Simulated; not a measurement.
## FeAs$_{2}$, first-principles data

FeAs$_{2}$:
```yaml
crystal:
  lattice:
    - [5.24952, 0.00000, 0.00000]
    - [0.00000, 5.96601, 0.00000]
    - [0.00000, 0.00000, 2.87314]
  atoms:
    - { symbol: Fe, position: [0.00000, 0.00000, 0.00000] }
    - { symbol: Fe, position: [0.50000, 0.50000, 0.50000] }
    - { symbol: As, position: [0.17867, 0.36305, 0.00000] }
    - { symbol: As, position: [0.82133, 0.63695, 0.00000] }
    - { symbol: As, position: [0.67867, 0.13695, 0.50000] }
    - { symbol: As, position: [0.32133, 0.86305, 0.50000] }
```

Space group Pnnm (No. 58); conventional cell a = 5.250 Å, b = 5.966 Å, c = 2.873 Å, α = 90.00°, β = 90.00°, γ = 90.00°.

Method: DFT-r²SCAN with PAW potentials. Geometry: relaxed at this level of theory. Other levels are named where they apply.

Cell and energy:

```yaml
volume_per_atom: 15.00 Å³
density: 7.59 g/cm³
```

Electronic structure:

```yaml
band_gap: 0.51 eV (indirect)
valence_band_maximum: on the Y–T line, 39 % of the way from Y (k = 0.000, 0.500, 0.193 in fractions of the reciprocal vectors)
conduction_band_minimum: on the Γ–Z line, 54 % of the way from Γ (k = 0.000, 0.000, 0.268 in fractions of the reciprocal vectors) (2 equivalent valleys)
smallest_direct_gap_on_the_standard_path: 0.69 eV
electron_effective_mass: 0.92, 1.1, 3.2 mₑ (principal values)
```

Mechanics:

```yaml
Bulk modulus (Birch–Murnaghan fit): 148 GPa
Pressure derivative B′: 4.6
```

Charges:

```yaml
bader_charges: Fe +0.30, As -0.15 e
```

Measured values beside these (the calculation is for a static lattice, so differences also hold thermal and zero-point effects unless the basis says static lattice):

| quantity | measured | r²SCAN | basis and source |
|---|---|---|---|
| gap (eV) | 0.22 | 0.51 (no spin–orbit coupling) | transport: resistivity; temperature not stated; as given in A. Pishtshev, P. Rubin, Physical review. B. (2016), arXiv:1603.02958 |

The workflow started from a Materials Project entry (that database holds measured and hypothetical structures alike); the Crystallography Open Database files this formula in space group No. 58, but the cells were not matched. Its standing as an ambient phase is unchecked. The r²SCAN relaxation kept the symmetry of its start; its stability against distortions is not shown here. The run is not spin-polarised. Scalar-relativistic: spin–orbit coupling is off unless named, which matters more the heavier the elements.

Potentials: the later of the program's two PAW sets.
